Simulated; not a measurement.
AlNi (CsCl type, space group No. 221), DFT-r²SCAN with PAW potentials, all energies at zero smearing, with the estimated change up to a 700 eV cutoff added, with one set of potentials and settings (totals compare only within such a set). Cell of 2 atoms (1 Al, 1 Ni): -6387.054 eV.

```csv
element,reference phase,E (eV/atom)
Al,"Fm-3m, 1 atoms in the cell",-540.4083
Ni,"Fm-3m, 1 atoms in the cell, spin-polarised",-5845.2912
```

Formation energy per atom, worked out: (-6387.054 − 1×(-540.4083) − 1×(-5845.2912))/2 = -0.677 eV/atom (-65 kJ per mol of atoms), at 0 K, without zero-point energy or fitted corrections.

Measured, for comparison: ΔH_f (eV/atom) -0.64 [room temperature; 298 K; as given in Amanda Wang, Ryan Kingsbury, Matthew McDermott et al., Scientific Reports (2021), doi:10.1038/s41598-021-94550-5] against -0.68. The calculation is for a static lattice.

Space group Pm-3m (CsCl type). The r²SCAN relaxation kept the symmetry of its start. No spin polarisation was allowed. The references are the lowest solids computed at this level, not always the standard phases.

Potentials: the later of the program's two PAW sets.
